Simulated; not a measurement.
With PBEsol in a plane-wave PAW code, Nb in the bcc (W type) structure (Im-3m) relaxes to a = 3.270 Å.

Electronic character: metallic (no gap). Gap from PBEsol with spin–orbit coupling: none (metallic).

An equation-of-state fit gives a bulk modulus of 181 GPa. The relaxed-ion elastic constants in GPa are C11 = 265, C12 = 142, C44 = 15.7. The elastic constants imply a Debye temperature near 233 K.

Measured, for comparison: a (Å) 3.294 [static lattice; 0 K; as given in Daniel Mejia-Rodriguez, S. B. Trickey, Physical review. B. (2018), arXiv:1807.09216] against 3.270; B₀ (GPa) 173 [static lattice; 0 K; as given in Daniel Mejia-Rodriguez, S. B. Trickey, Physical review. B. (2018), arXiv:1807.09216] against 181; C11 (GPa) 253 [0 K or low temperature; 4 K; as given in Rui Wang, Xiaoxiao Ma, Linfeng Zhang et al., Physical Review Materials (2022), arXiv:2209.12322] against 265. The calculation is for a static lattice.

Symmetry was held in the PBEsol relaxation. No spin polarisation was allowed. As this level gives no gap, shear constants depend on the k-mesh and smearing (Fermi–Dirac, 0.1 eV here). On the denser mesh and wider smearing of the elastic run this cell carries a stress of 0.5 GPa. Scalar-relativistic: spin–orbit coupling is off unless named, which matters more the heavier the elements.

Potentials: the earlier of the program's two PAW sets. The files were generated under PBE; for other functionals the program regenerates the frozen cores, and for LDA and PBEsol the local potential too.
